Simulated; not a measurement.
With plane-wave PAW PBE, Sc in the hcp (Mg type) structure (P6_3/mmc) relaxes to a = 3.319 Å, c = 5.163 Å. Sc has 12 nearest neighbours from 3.22 Å (anticuboctahedral).

Electronic character: metallic (no gap). The magnetic state found is non-magnetic (starting moments vanished).

The bulk modulus is 54.1 GPa.

Measured, for comparison: V (Å³/atom) 24.77 [static lattice; 0 K; as given in K. Lejaeghere, V. Van Speybroeck, G. Van Oost et al., Critical reviews in solid state and materials sciences (2013), arXiv:1204.2733] against 24.64; B₀ (GPa) 55.6 [static lattice; 0 K; sources disagree; as given in Vázquez-Parga, Fernández-Martínez, Viñes, J. Chem. Theory Comput. (2023), doi:10.1021/acs.jctc.3c00612] against 54.1. The calculation is for a static lattice.

The cell was relaxed with PBE under the symmetry of its start. The workflow began spin-polarised and lost its moments. Axis ratios of metals converge slowly with the k-mesh, so a and c are less sure than the volume.

Potentials: the earlier of the program's two PAW sets.
